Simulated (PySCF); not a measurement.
**C4H5FO: NMR shifts at several levels of theory**

Aim: compute the NMR shifts of C4H5FO (`O=C(F)C1CC1`) at several levels, and see how far they spread and what each costs.

Computed with PySCF 2.14.0, with density-fitted response routines of our own, on a single molecule in the gas phase. Atoms are numbered from 0 throughout.

**Experimental background.**

From Pretsch, Buehlmann, Badertscher, Structure Determination of Organic Compounds, 4th ed. (2009), for a solution: 1H shift of H6 against TMS 1.66 ppm.

The runs below are set against these values where they give the same quantity.

## Step 1: The molecule as given

11 atoms, charge 0, multiplicity 1; geometry from: GFN2-xTB. The atoms were then displaced at random by about 0.01 Å, so the start is not that level's minimum.

Bonds of the start (Å): O0–C1 1.19, C1–F2 1.36, C1–C3 1.42, C3–C4 1.55, C4–C5 1.49, C5–C3 1.54, C3–H6 1.09, C4–H7 1.06, C4–H8 1.05, C5–H9 1.08, C5–H10 1.07.

## Step 2: Geometry optimisation at PBE0-D3(BJ)/def2-SVP

The job: settings as JSON, then the geometry in Å.

```
{"job": {"xc": "PBE0", "basis": "def2-SVP", "d3": "d3bj", "grid": 1, "shake": 0.01, "kind": "geom"}, "charge": 0, "multiplicity": 1}
O      2.002900    -0.353740    -0.908310
C      1.517410    -0.037080     0.133990
F      2.348170     0.200870     1.181710
C      0.162650     0.140780     0.537920
C     -0.901850    -0.763140    -0.130890
C     -0.838060     0.678890    -0.500710
H     -0.000500     0.416380     1.576670
H     -1.697200    -1.099140     0.491460
H     -0.526490    -1.478880    -0.804330
H     -1.604150     1.345800    -0.141390
H     -0.424750     0.923430    -1.451790
```

The run is started by

```
$ OMP_NUM_THREADS=1 python probes_run.py task.json out
```

This one command runs all jobs of the session in turn.

Log:

```text
step   0  E = -329.88667345  max force = 0.050756
step   1  E = -329.88602426  max force = 0.025290
step   2  E = -329.88871050  max force = 0.015790
step   3  E = -329.89082659  max force = 0.011237
step   4  E = -329.89192927  max force = 0.006205
step   5  E = -329.89213250  max force = 0.001918
step   6  E = -329.89219277  max force = 0.001138
step   7  E = -329.89223624  max force = 0.000932
step   8  E = -329.89225515  max force = 0.000831
step   9  E = -329.89226458  max force = 0.000557
step  10  E = -329.89226817  max force = 0.000289
optimisation converged
```

It took 41 s on 1 thread of Arm Neoverse V2, shared host; peak memory 0.45 GiB.

Relaxation path: (the energy doesn't fall at every step)

| step | energy from step 0 (eV) | largest force component (eV/Å) |
| --- | --- | --- |
| 0 | 0.0000 | 2.6100 |
| 1 | 0.0177 | 1.3005 |
| 2 | -0.0554 | 0.8120 |
| 3 | -0.1130 | 0.5778 |
| 4 | -0.1430 | 0.3191 |
| 5 | -0.1485 | 0.0986 |
| 6 | -0.1502 | 0.0585 |
| 7 | -0.1514 | 0.0479 |
| 8 | -0.1519 | 0.0427 |
| 9 | -0.1521 | 0.0286 |
| 10 | -0.1522 | 0.0149 |

Close pairs (by a distance rule), those that changed most:

| bond | before (Å) | after (Å) | change (Å) |
| --- | --- | --- | --- |
| C1–C3 | 1.425 | 1.474 | +0.049 |
| C4–H8 | 1.052 | 1.093 | +0.041 |
| C3–C4 | 1.548 | 1.514 | -0.035 |
| C4–H7 | 1.064 | 1.092 | +0.028 |
| C5–H10 | 1.065 | 1.093 | +0.027 |
| C3–C5 | 1.539 | 1.513 | -0.026 |
| C1–F2 | 1.358 | 1.340 | -0.018 |
| C5–H9 | 1.077 | 1.092 | +0.015 |

The end geometry stands in the next job.

| at the end point | value |
| --- | --- |
| point group (found at 0.08 Å tolerance) | Cs |
| rotational constants (GHz, main isotopes) | 7.600, 2.691, 2.348 |
| dipole moment (D) | 3.14 |

## Step 3: Shielding tensors: PBE0/STO-3G

The job: settings as JSON, then the geometry in Å.

```
{"job": {"kind": "nmr", "xc": "PBE0", "basis": "STO-3G", "pop": true}, "charge": 0, "multiplicity": 1}
O      1.830482     0.078783    -1.184895
C      1.331403     0.706452    -0.310229
F      1.949369     1.780414     0.200107
C      0.037131     0.460127     0.351331
C     -0.374881    -0.986312     0.521400
C     -1.055172    -0.153685    -0.496643
H     -0.237619     1.176066     1.127540
H     -0.903960    -1.235531     1.443977
H      0.340629    -1.735145     0.173060
H     -2.073824     0.193166    -0.308841
H     -0.802752    -0.327397    -1.545602
```

With the program's defaults for keys left out, this is: GIAO PBE0/STO-3G NMR shielding, non-relativistic, gas phase.

Log:

```text
coarse grid: 9616 points
cycle   1  E = -325.6177567381  dE =  1.260e+00  |g| = 7.573e-01  |ddm| = 4.398e+00
cycle   2  E = -325.2548621016  dE =  3.629e-01  |g| = 1.471e+00  |ddm| = 2.371e+00
cycle   3  E = -325.7820415903  dE = -5.272e-01  |g| = 2.678e-01  |ddm| = 1.667e+00
cycle   4  E = -325.8039093014  dE = -2.187e-02  |g| = 6.497e-02  |ddm| = 4.206e-01
cycle   5  E = -325.8051342427  dE = -1.225e-03  |g| = 1.286e-02  |ddm| = 8.128e-02
cycle   6  E = -325.8051798445  dE = -4.560e-05  |g| = 2.475e-03  |ddm| = 1.690e-02
cycle   7  E = -325.8051814722  dE = -1.628e-06  |g| = 5.906e-04  |ddm| = 3.301e-03
final grid: 94504 points
cycle   8  E = -325.7682551646  dE =  5.353e-06  |g| = 7.784e-03  |ddm| = 1.654e-02
cycle   9  E = -325.7682158921  dE =  3.927e-05  |g| = 1.423e-02  |ddm| = 2.450e-02
cycle  10  E = -325.7682717041  dE = -5.581e-05  |g| = 1.176e-03  |ddm| = 1.658e-02
cycle  11  E = -325.7682721693  dE = -4.651e-07  |g| = 1.095e-04  |ddm| = 1.755e-03
cycle  12  E = -325.7682721733  dE = -4.006e-09  |g| = 1.862e-05  |ddm| = 1.674e-04
cycle  13  E = -325.7682721734  dE = -9.902e-11  |g| = 5.628e-06  |ddm| = 2.955e-05
converged SCF energy = -325.7682721734

GIAO shielding tensors (ppm)
atom      isotropic    diamagn.    paramagn.     s11        s22        s33       span
  0 O      -48.542     384.186    -432.727   -416.550   -156.892    427.817    844.367
  1 C      119.696     259.726    -140.031     43.611    143.447    172.029    128.417
  2 F      198.796     454.022    -255.226    -42.307    211.511    427.184    469.491
  3 C      217.425     250.990     -33.565    186.437    210.424    255.414     68.977
  4 C      215.645     251.996     -36.351    193.049    216.324    237.564     44.515
  5 C      215.749     252.021     -36.271    193.280    216.335    237.633     44.352
  6 H       31.144      31.743      -0.599     24.050     29.057     40.324     16.275
  7 H       31.478      30.810       0.668     25.651     27.667     41.115     15.464
  8 H       31.448      31.648      -0.200     25.433     28.882     40.028     14.595
  9 H       31.471      30.797       0.673     25.654     27.665     41.093     15.440
 10 H       31.406      31.655      -0.249     25.358     28.841     40.018     14.660
```

It took 2.3 s on 1 thread of Arm Neoverse V2, shared host; peak memory 0.46 GiB.

Shifts follow as δ = σ(reference) − σ, with reference shieldings (ppm) from runs at the same level and on the same kind of geometry: 1H TMS 32.60, 13C TMS 234.7, 19F CFCl3 304.4, 17O H2O 341.7. The references are single molecules in the gas phase, so shifts against H2O, NH3, PH3, H3PO4 or CFCl3 are not on the usual liquid scales and can be off by tens of ppm. Atoms listed in one row are averaged.

```
  atoms                               environment  σ (ppm)  δ (ppm)  measured
     C1                           carbonyl carbon    119.7    115.0         –
 C4, C5                three-membered-ring carbon    215.7     19.0         –
     C3                three-membered-ring carbon    217.4     17.3         –
     H6  hydrogen on a three-membered-ring carbon    31.14     1.46      1.66
H8, H10  hydrogen on a three-membered-ring carbon    31.43     1.18         –
 H7, H9  hydrogen on a three-membered-ring carbon    31.47     1.13         –
     O0                           carbonyl oxygen    -48.5    390.2         –
     F2                      fluorine bonded to C    198.8    105.6         –
```

Measured data from: solution, not stated per compound (mostly CDCl3 or CCl4); Pretsch, Buehlmann, Badertscher, Structure Determination of Organic Compounds, 4th ed. (2009), against TMS.

Charges from the same density, by scheme (e):

```csv
atoms,Mulliken,IAO,Hirshfeld,ESP fit
O0,-0.22,-0.23,-0.18,-0.32
C1,0.26,0.32,0.18,0.54
F2,-0.08,-0.10,-0.04,-0.15
C3,-0.13,-0.21,-0.04,-0.25
"C4, C5",-0.17,-0.26,-0.03,-0.25
```

Mayer bond orders: O0–C1 1.92, C1–F2 1.01, C1–C3 0.95, C3–C4 0.95, C4–C5 1.01, C5–C3 0.95.

Ring of atoms C3, C4, C5: NICS(0) -40.7, NICS(1) -6.5, NICS(1)zz -19.4 ppm (means of both faces).

In rings of three or four atoms NICS is ruled by the nearby σ bonds, so it says little on aromaticity.

## Step 4: Nuclear shieldings: PBE0/6-31G

Settings changed since step 3:

```diff
@@ -1,2 +1,2 @@
-{"job": {"kind": "nmr", "xc": "PBE0", "basis": "STO-3G", "pop": true}, "charge": 0, "multiplicity": 1}
+{"job": {"kind": "nmr", "xc": "PBE0", "basis": "6-31G", "pop": true}, "charge": 0, "multiplicity": 1}
 O      1.830482     0.078783    -1.184895
```

With the program's defaults for keys left out, this is: GIAO PBE0/6-31G NMR shielding, non-relativistic, gas phase.

Log:

```text
coarse grid: 9616 points
cycle   1  E = -329.8921151282  dE =  1.174e+00  |g| = 8.914e-01  |ddm| = 3.222e+00
cycle   2  E = -329.4117556692  dE =  4.804e-01  |g| = 1.810e+00  |ddm| = 2.258e+00
cycle   3  E = -330.0466154847  dE = -6.349e-01  |g| = 2.771e-01  |ddm| = 1.649e+00
cycle   4  E = -330.0601819873  dE = -1.357e-02  |g| = 6.239e-02  |ddm| = 2.720e-01
cycle   5  E = -330.0607533877  dE = -5.714e-04  |g| = 1.965e-02  |ddm| = 5.395e-02
cycle   6  E = -330.0608458626  dE = -9.247e-05  |g| = 4.457e-03  |ddm| = 2.401e-02
cycle   7  E = -330.0608500026  dE = -4.140e-06  |g| = 1.262e-03  |ddm| = 4.804e-03
final grid: 94504 points
cycle   8  E = -330.0235833474  dE = -3.611e-06  |g| = 1.076e-02  |ddm| = 1.864e-02
cycle   9  E = -330.0235294329  dE =  5.391e-05  |g| = 1.970e-02  |ddm| = 2.632e-02
cycle  10  E = -330.0236070457  dE = -7.761e-05  |g| = 2.484e-03  |ddm| = 1.720e-02
cycle  11  E = -330.0236083061  dE = -1.260e-06  |g| = 2.373e-04  |ddm| = 2.287e-03
cycle  12  E = -330.0236083148  dE = -8.738e-09  |g| = 8.318e-05  |ddm| = 2.436e-04
cycle  13  E = -330.0236083161  dE = -1.263e-09  |g| = 1.852e-05  |ddm| = 8.632e-05
cycle  14  E = -330.0236083162  dE = -9.311e-11  |g| = 2.794e-06  |ddm| = 2.529e-05
converged SCF energy = -330.0236083162

GIAO shielding tensors (ppm)
atom      isotropic    diamagn.    paramagn.     s11        s22        s33       span
  0 O      -68.704     399.900    -468.604   -343.033   -175.092    312.013    655.046
  1 C       33.826     250.917    -217.091    -78.215     74.242    105.452    183.667
  2 F      123.417     474.471    -351.054   -138.389    227.662    280.980    419.369
  3 C      184.770     253.873     -69.103    151.848    168.516    233.946     82.098
  4 C      185.138     252.080     -66.942    156.952    188.672    209.791     52.839
  5 C      185.495     252.161     -66.666    157.611    188.707    210.168     52.557
  6 H       31.177      30.658       0.519     24.425     29.520     39.587     15.162
  7 H       31.314      30.208       1.106     26.027     27.154     40.760     14.733
  8 H       31.206      30.184       1.022     25.739     28.681     39.198     13.459
  9 H       31.315      30.201       1.114     26.034     27.165     40.746     14.712
 10 H       31.184      30.195       0.989     25.670     28.664     39.219     13.549
```

Run time: 4.5 s. Hardware: 1 thread of Arm Neoverse V2, shared host; peak memory 0.45 GiB.

This run: δ C1 165.7, C3 14.8, C4 14.2, O0 387.2, H6 1.43, H8 1.42 ppm (means over like atoms).

## Step 5: Shielding tensors: PBE0/6-31G*

Settings changed since step 4:

```diff
@@ -1,2 +1,2 @@
-{"job": {"kind": "nmr", "xc": "PBE0", "basis": "6-31G", "pop": true}, "charge": 0, "multiplicity": 1}
+{"job": {"kind": "nmr", "xc": "PBE0", "basis": "6-31G*", "pop": true}, "charge": 0, "multiplicity": 1}
 O      1.830482     0.078783    -1.184895
```

Level: GIAO PBE0/6-31G* NMR shielding, non-relativistic, gas phase.

Log:

```text
coarse grid: 9616 points
cycle   1  E = -330.0105352460  dE =  1.049e+00  |g| = 8.794e-01  |ddm| = 3.162e+00
cycle   2  E = -329.6306253949  dE =  3.799e-01  |g| = 1.673e+00  |ddm| = 1.703e+00
cycle   3  E = -330.1496229590  dE = -5.190e-01  |g| = 2.366e-01  |ddm| = 1.249e+00
cycle   4  E = -330.1595567014  dE = -9.934e-03  |g| = 6.621e-02  |ddm| = 2.209e-01
cycle   5  E = -330.1602284013  dE = -6.717e-04  |g| = 1.780e-02  |ddm| = 5.136e-02
cycle   6  E = -330.1602994212  dE = -7.102e-05  |g| = 4.522e-03  |ddm| = 1.885e-02
cycle   7  E = -330.1603035462  dE = -4.125e-06  |g| = 1.247e-03  |ddm| = 4.424e-03
final grid: 94504 points
cycle   8  E = -330.1222487165  dE = -1.131e-05  |g| = 1.119e-02  |ddm| = 1.921e-02
cycle   9  E = -330.1222001380  dE =  4.858e-05  |g| = 1.937e-02  |ddm| = 2.308e-02
cycle  10  E = -330.1222747012  dE = -7.456e-05  |g| = 2.316e-03  |ddm| = 1.453e-02
cycle  11  E = -330.1222757943  dE = -1.093e-06  |g| = 2.277e-04  |ddm| = 1.867e-03
cycle  12  E = -330.1222758017  dE = -7.376e-09  |g| = 1.114e-04  |ddm| = 2.428e-04
cycle  13  E = -330.1222758037  dE = -2.041e-09  |g| = 2.192e-05  |ddm| = 8.816e-05
cycle  14  E = -330.1222758038  dE = -1.000e-10  |g| = 5.336e-06  |ddm| = 2.457e-05
converged SCF energy = -330.1222758038

GIAO shielding tensors (ppm)
atom      isotropic    diamagn.    paramagn.     s11        s22        s33       span
  0 O      -26.620     401.190    -427.810   -272.376   -116.422    308.939    581.314
  1 C       35.754     248.383    -212.629    -68.247     69.288    106.220    174.466
  2 F      146.474     473.421    -326.947    -89.137    238.785    289.774    378.911
  3 C      181.984     253.728     -71.745    151.461    162.917    231.573     80.112
  4 C      181.077     253.241     -72.163    154.091    181.588    207.552     53.461
  5 C      181.373     253.340     -71.966    154.630    181.598    207.891     53.261
  6 H       30.718      30.619       0.099     24.060     28.976     39.117     15.057
  7 H       30.899      30.027       0.872     25.684     26.692     40.320     14.636
  8 H       30.770      30.703       0.067     25.535     28.047     38.727     13.192
  9 H       30.896      30.028       0.868     25.679     26.703     40.306     14.627
 10 H       30.754      30.727       0.027     25.475     28.034     38.752     13.276
```

Run time: 6.5 s. Hardware: 1 thread of Arm Neoverse V2, shared host; peak memory 0.53 GiB.

In short: δ C1 158.4, C4 12.9, C3 12.2, O0 350.8, H6 1.24, H8 1.20 ppm (means over like atoms).

(Part 1 of 2 ends here.)
